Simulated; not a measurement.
# [Nd(NH3)6]3+ (NdN₆H₁₈ (+3)) (quartet): a spread of methods and bases

Aim: run [Nd(NH3)6]3+ (NdN₆H₁₈ (+3)) (quartet) under a spread of inputs, and see what each costs and gives.

Method: the settings change from run to run; program: unnamed code, Gaussian basis.

1 further run of the same task is left out (it didn't finish). Runs told in other sessions of the task aren't counted.

## (1) The geometry

An earlier r2SCAN-D4/def2-SVP relaxation fixed the geometry. Nd takes a core potential in def2 sets; no spin-orbit term is included.

25 atoms, charge 3, spin multiplicity 4.

Atoms are counted from 1 here; the program's logs count them from 0.

Bond lengths: Nd1–N2 2.596 Å, Nd1–N6 2.596 Å, Nd1–N10 2.596 Å, Nd1–N14 2.596 Å, Nd1–N18 2.596 Å, Nd1–N22 2.596 Å, N2–H3 1.031 Å, N2–H4 1.031 Å, N2–H5 1.031 Å, N6–H7 1.031 Å, N6–H8 1.031 Å, N6–H9 1.031 Å, N10–H11 1.031 Å, N10–H12 1.031 Å, N10–H13 1.031 Å, N14–H15 1.031 Å, N14–H16 1.031 Å, N14–H17 1.031 Å and more. Angles: N2–Nd1–N6 179.5°, N2–Nd1–N10 89.9°, N2–Nd1–N14 90.6°, N2–Nd1–N18 89.4°, N2–Nd1–N22 90.2°, N6–Nd1–N10 90.6°, N6–Nd1–N14 88.9°, N6–Nd1–N18 90.5°, N6–Nd1–N22 89.9°, N10–Nd1–N14 179.5°, N10–Nd1–N18 90.0°, N10–Nd1–N22 89.7°, N14–Nd1–N18 90.0°, N14–Nd1–N22 90.3°, N18–Nd1–N22 179.5°, Nd1–N2–H3 115.4°, Nd1–N2–H4 115.4°, Nd1–N2–H5 115.6° and more.

## (2) BLYP/def2-mTZVPP

Set apart from the defaults: multiplicity 6, D3(BJ) dispersion.

in.yaml reads:

```yaml
crystal:
  periodic: [false, false, false]
  atoms:
    - {symbol: Nd, position_ang: [0.001140, -0.000946, 0.000539]}
    - {symbol: N, position_ang: [-0.002631, 0.014645, 2.596761]}
    - {symbol: H, position_ang: [0.838952, 0.413327, 3.038234]}
    - {symbol: H, position_ang: [-0.079950, -0.910238, 3.044839]}
    - {symbol: H, position_ang: [-0.766503, 0.547238, 3.038181]}
    - {symbol: N, position_ang: [-0.016638, -0.012386, -2.595306]}
    - {symbol: H, position_ang: [-0.836864, -0.460361, -3.029657]}
    - {symbol: H, position_ang: [0.774096, -0.496425, -3.045257]}
    - {symbol: H, position_ang: [0.000159, 0.916367, -3.041709]}
    - {symbol: N, position_ang: [2.597268, -0.015907, 0.010871]}
    - {symbol: H, position_ang: [3.044186, 0.912155, -0.022392]}
    - {symbol: H, position_ang: [3.043666, -0.512716, -0.773941]}
    - {symbol: H, position_ang: [3.034859, -0.451502, 0.836032]}
    - {symbol: N, position_ang: [-2.594573, 0.014923, -0.030932]}
    - {symbol: H, position_ang: [-3.024827, 0.573077, -0.782902]}
    - {symbol: H, position_ang: [-3.049023, 0.383899, 0.817210]}
    - {symbol: H, position_ang: [-3.040509, -0.907053, -0.146080]}
    - {symbol: N, position_ang: [0.017810, 2.594532, 0.012199]}
    - {symbol: H, position_ang: [0.300071, 3.028658, 0.903273]}
    - {symbol: H, position_ang: [-0.889066, 3.043261, -0.183652]}
    - {symbol: H, position_ang: [0.647133, 3.041921, -0.670341]}
    - {symbol: N, position_ang: [-0.000611, -2.596555, 0.006502]}
    - {symbol: H, position_ang: [-0.216938, -3.039398, -0.898619]}
    - {symbol: H, position_ang: [-0.673972, -3.042473, 0.646711]}
    - {symbol: H, position_ang: [0.892776, -3.038046, 0.269446]}
basis:
  gaussian: {orbitals: def2-mTZVPP}
total_charge: 3
magnetization: {spin_polarized: true, initial_magnetization: 5}
hamiltonian: {xc: {name: BLYP}, dispersion: d3bj}
scf: {omitted_lower_state_checks: [starts]}
```

Run with:

```
$ dft run in.yaml --threads 4 --pin off --events-out ev --progress --plain --max-ram 6963MiB
```

The program printed:

```text
Functional definition: BLYP
  name "BLYP"
  cite "Becke, Phys. Rev. A 38, 3098 (1988) doi:10.1103/PhysRevA.38.3098"
  cite "Lee, Yang & Parr, Phys. Rev. B 37, 785 (1988) doi:10.1103/PhysRevB.37.785"
  parameter beta = 0.0042
  parameter a = 0.04918
  parameter b = 0.132
  parameter c = 0.2533
  parameter d = 0.349
  exchange = b88_x(beta = beta)
  correlation = lyp_c(a = a, b = b, c = c, d = d)
these checks for a lower state are left out or cut short: starts
2602 factors; their error is unknown
mean field evaluation 1: about -24399.6749 eV, gradient 1.6e2 eV
mean field evaluation 2: about -24036.1752 eV, gradient 3.1e2 eV
mean field evaluation 4: about -23245.0751 eV, gradient 7.7e2 eV
mean field evaluation 8: about -24481.9445 eV, gradient 2.3e0 eV
mean field evaluation 16: about -24482.7696 eV, gradient 9.3e-2 eV
mean field evaluation 32: about -24482.7698 eV, gradient 1.4e-2 eV
mean field -24482.76975224 eV, -899.7251933774 hartree, gradient 5.4e-6 eV, S^2 8.752489; 0 other end points of the search recorded, 0 dependent functions left out
reference -24482.77021909 eV, -899.7252105338 hartree; 47, 42 occupied and 256, 261 virtual orbitals, 2602 factors
Total energy: -24483.90132162 eV, -899.7667777853 hartree
Checks for a lower state left out: starts
```

Run time: 96 s. Hardware: 4 threads of Arm Neoverse V2, shared host; peak memory 1.6 GiB.

⟨S²⟩ 8.752.

## (3) wB97X/def2-TZVP

This run has density fitting with def2-universal-jkfit.

Changes to in.yaml since step 2:

```diff
@@ -29,6 +29,6 @@
 basis:
-  gaussian: {orbitals: def2-mTZVPP}
+  gaussian: {orbitals: def2-TZVP, fitting: {mean_field: def2-universal-jkfit}}
 total_charge: 3
-magnetization: {spin_polarized: true, initial_magnetization: 5}
-hamiltonian: {xc: {name: BLYP}, dispersion: d3bj}
+magnetization: {spin_polarized: true, initial_magnetization: 3}
+hamiltonian: {xc: {name: wB97X}}
 scf: {omitted_lower_state_checks: [starts]}
```

Same command.

The program printed (excerpt; [...] marks lines left out):

```text
Functional definition: wB97X
  name "wB97X"
  cite "Chai & Head-Gordon, J. Chem. Phys. 128, 084106 (2008) doi:10.1063/1.2834918"
  cite "Becke, J. Chem. Phys. 107, 8554 (1997) doi:10.1063/1.475007"
[...]
  # The coefficients of nought are those of the uniform gas.
[...]
      + exact_x_lr(omega)
[...]
      + integral(e_c_pw_opposite_spin*poly(b97_u_opposite, 1, cos1, cos2, cos3, cos4))
[...]
1224 factors; integrals over basis functions are off by at most 7.1e1 eV
1224 factors; integrals over basis functions are off by at most 2.8e-6 eV
[...]
mean field -24490.59637699 eV, -900.0128165321 hartree, gradient 8.8e-6 eV, S^2 3.753635; 0 other end points of the search recorded, 0 dependent functions left out
reference -24490.59632611 eV, -900.0128146622 hartree; 46, 43 occupied and 341, 344 virtual orbitals, 1224 factors
Total energy: -24490.59632611 eV, -900.0128146622 hartree
Checks for a lower state left out: starts
```

It took 15 min on 4 threads of Arm Neoverse V2, shared host; peak memory 3.6 GiB.

⟨S²⟩ 3.754.

## (4) BLYP/def2-mTZVPP

This run has charge +4, multiplicity 1, atoms shaken by 0.15 Å, the search for lower states set to off.

in.yaml reads:

```yaml
crystal:
  periodic: [false, false, false]
  atoms:
    - {symbol: Nd, position_ang: [0.000853, -0.002952, -0.136014]}
    - {symbol: N, position_ang: [-0.063628, 0.113742, 2.698088]}
    - {symbol: H, position_ang: [1.019354, 0.303087, 3.099108]}
    - {symbol: H, position_ang: [0.105215, -0.808111, 3.080847]}
    - {symbol: H, position_ang: [-0.635824, 0.398114, 2.831892]}
    - {symbol: N, position_ang: [0.307655, 0.040139, -2.666878]}
    - {symbol: H, position_ang: [-0.807547, -0.439277, -2.947481]}
    - {symbol: H, position_ang: [0.840800, -0.236340, -3.152573]}
    - {symbol: H, position_ang: [-0.104972, 0.790702, -3.010050]}
    - {symbol: N, position_ang: [2.634285, -0.031128, -0.237065]}
    - {symbol: H, position_ang: [2.712852, 0.825204, 0.033086]}
    - {symbol: H, position_ang: [3.087850, -0.480092, -0.495864]}
    - {symbol: H, position_ang: [3.202495, -0.292945, 0.734102]}
    - {symbol: N, position_ang: [-2.301443, 0.066816, -0.149888]}
    - {symbol: H, position_ang: [-3.104690, 0.496188, -0.708103]}
    - {symbol: H, position_ang: [-2.987453, 0.572542, 0.846830]}
    - {symbol: H, position_ang: [-3.045371, -1.059491, -0.212321]}
    - {symbol: N, position_ang: [-0.010783, 2.706469, 0.232338]}
    - {symbol: H, position_ang: [0.350976, 2.988083, 0.815267]}
    - {symbol: H, position_ang: [-1.112345, 3.033614, 0.014884]}
    - {symbol: H, position_ang: [0.405714, 3.036143, -0.609767]}
    - {symbol: N, position_ang: [0.199363, -2.686359, 0.151631]}
    - {symbol: H, position_ang: [-0.020539, -2.906988, -0.510759]}
    - {symbol: H, position_ang: [-0.727476, -3.136539, 0.728228]}
    - {symbol: H, position_ang: [0.787095, -3.164379, 0.325701]}
basis:
  gaussian: {orbitals: def2-mTZVPP}
total_charge: 4
hamiltonian: {xc: {name: BLYP}}
scf: {lower_state_search: off}
output: {forces: true}
```

Same command.

The program printed (excerpt; [...] marks lines left out):

```text
Functional definition: BLYP
  name "BLYP"
  cite "Becke, Phys. Rev. A 38, 3098 (1988) doi:10.1103/PhysRevA.38.3098"
  cite "Lee, Yang & Parr, Phys. Rev. B 37, 785 (1988) doi:10.1103/PhysRevB.37.785"
[...]
2602 factors; their error is unknown
[...]
mean field -24432.22632280 eV, -897.8677566051 hartree, gradient 2.8e-6 eV, S^2 0.000000; 0 other end points of the search recorded, 0 dependent functions left out
[...]
reference -24432.22677363 eV, -897.8677731730 hartree; 44, 44 occupied and 259, 259 virtual orbitals, 2602 factors
Total energy: -24432.22677363 eV, -897.8677731730 hartree
Atom 0 at     0.000853    -0.002952    -0.136014 Å, force     1.974541    -0.320323     0.759559 eV/Å
Atom 1 at    -0.063628     0.113742     2.698088 Å, force    56.658088   -27.117056   -12.824330 eV/Å
Atom 2 at     1.019354     0.303087     3.099108 Å, force    -3.519822     1.639012    -0.909782 eV/Å
[...]
Atom 17 at    -0.010783     2.706469     0.232338 Å, force   -18.953348   -12.491222   -26.017882 eV/Å
Atom 18 at     0.350976     2.988083     0.815267 Å, force    14.602295    12.330741    25.393266 eV/Å
Atom 19 at    -1.112345     3.033614     0.014884 Å, force     3.276206    -0.548615     1.596628 eV/Å
Atom 20 at     0.405714     3.036143    -0.609767 Å, force     1.071908     0.667436    -1.276444 eV/Å
Atom 21 at     0.199363    -2.686359     0.151631 Å, force   -11.975858    22.203126    25.410454 eV/Å
Atom 22 at    -0.020539    -2.906988    -0.510759 Å, force   -10.027240    -9.443709   -31.239738 eV/Å
Atom 23 at    -0.727476    -3.136539     0.728228 Å, force     2.860726     1.421983    -0.945607 eV/Å
Atom 24 at     0.787095    -3.164379     0.325701 Å, force    18.894072   -14.010848     6.479870 eV/Å
Dipole moment:    -0.593301     0.019879     0.350761 e Å
Checks for a lower state left out: stability, starts, cluster_reference, orbital_swaps, neighbouring_geometries, increment
```

Run time: 11 s. Hardware: 4 threads of Arm Neoverse V2, shared host.

Largest force 64.109 eV/Å.

## (5) revPBE0/def2-mTZVPP

This run has charge +4, multiplicity 1, unrestricted orbitals, finite nuclei.

in.yaml reads:

```yaml
crystal:
  periodic: [false, false, false]
  atoms:
    - {symbol: Nd, position_ang: [0.001140, -0.000946, 0.000539]}
    - {symbol: N, position_ang: [-0.002631, 0.014645, 2.596761]}
    - {symbol: H, position_ang: [0.838952, 0.413327, 3.038234]}
    - {symbol: H, position_ang: [-0.079950, -0.910238, 3.044839]}
    - {symbol: H, position_ang: [-0.766503, 0.547238, 3.038181]}
    - {symbol: N, position_ang: [-0.016638, -0.012386, -2.595306]}
    - {symbol: H, position_ang: [-0.836864, -0.460361, -3.029657]}
    - {symbol: H, position_ang: [0.774096, -0.496425, -3.045257]}
    - {symbol: H, position_ang: [0.000159, 0.916367, -3.041709]}
    - {symbol: N, position_ang: [2.597268, -0.015907, 0.010871]}
    - {symbol: H, position_ang: [3.044186, 0.912155, -0.022392]}
    - {symbol: H, position_ang: [3.043666, -0.512716, -0.773941]}
    - {symbol: H, position_ang: [3.034859, -0.451502, 0.836032]}
    - {symbol: N, position_ang: [-2.594573, 0.014923, -0.030932]}
    - {symbol: H, position_ang: [-3.024827, 0.573077, -0.782902]}
    - {symbol: H, position_ang: [-3.049023, 0.383899, 0.817210]}
    - {symbol: H, position_ang: [-3.040509, -0.907053, -0.146080]}
    - {symbol: N, position_ang: [0.017810, 2.594532, 0.012199]}
    - {symbol: H, position_ang: [0.300071, 3.028658, 0.903273]}
    - {symbol: H, position_ang: [-0.889066, 3.043261, -0.183652]}
    - {symbol: H, position_ang: [0.647133, 3.041921, -0.670341]}
    - {symbol: N, position_ang: [-0.000611, -2.596555, 0.006502]}
    - {symbol: H, position_ang: [-0.216938, -3.039398, -0.898619]}
    - {symbol: H, position_ang: [-0.673972, -3.042473, 0.646711]}
    - {symbol: H, position_ang: [0.892776, -3.038046, 0.269446]}
basis:
  gaussian: {orbitals: def2-mTZVPP, nuclear_model: gaussian}
total_charge: 4
magnetization: {spin_polarized: true, initial_magnetization: 0}
hamiltonian: {xc: {name: revPBE0}}
scf: {omitted_lower_state_checks: [starts]}
```

Same command.

The program printed (excerpt; [...] marks lines left out):

```text
Functional definition: revPBE0
  name "revPBE0"
  cite "Zhang & Yang, Phys. Rev. Lett. 80, 890 (1998) doi:10.1103/PhysRevLett.80.890"
  cite "Adamo & Barone, J. Chem. Phys. 110, 6158 (1999) doi:10.1063/1.478522"
  cite "Perdew, Burke & Ernzerhof, Phys. Rev. Lett. 77, 3865 (1996) doi:10.1103/PhysRevLett.77.3865"
[...]
2772 factors; their error is unknown
[...]
mean field -24464.62752756 eV, -899.0584789178 hartree, gradient 7.0e-6 eV, S^2 1.801998; 0 other end points of the search recorded, 0 dependent functions left out
reference -24464.62756393 eV, -899.0584802541 hartree; 44, 44 occupied and 259, 259 virtual orbitals, 2772 factors
Total energy: -24464.62756393 eV, -899.0584802541 hartree
Checks for a lower state left out: starts
```

Wall time 3.8 min (4 threads of Arm Neoverse V2, shared host); peak memory 2.8 GiB.

⟨S²⟩ 1.802. The spin excess of 1.80 shows a contaminated determinant.

## (6) All runs side by side

```tsv
level	charge	multiplicity	geometry	functions	energy (eV)	time
BLYP/def2-mTZVPP	3	6	relaxed	303	-24483.901	96 s
wB97X/def2-TZVP	3	4	relaxed	387	-24490.596	15 min
BLYP/def2-mTZVPP	4	1	shaken	303	-24432.227	11 s
revPBE0/def2-mTZVPP	4	1	relaxed	303	-24464.628	3.8 min
```

## (7) Outcome

| quantity | value |
| --- | --- |
| runs | 4 |
| quickest | BLYP/def2-mTZVPP, 11 s |
| slowest | wB97X/def2-TZVP, 15 min |

What this shows: The runs differ in state or geometry as well as level, so their energies can't be set against each other. Run time spans a factor of 84, from BLYP/def2-mTZVPP to wB97X/def2-TZVP. The jobs differ in tasks and options as well as level.
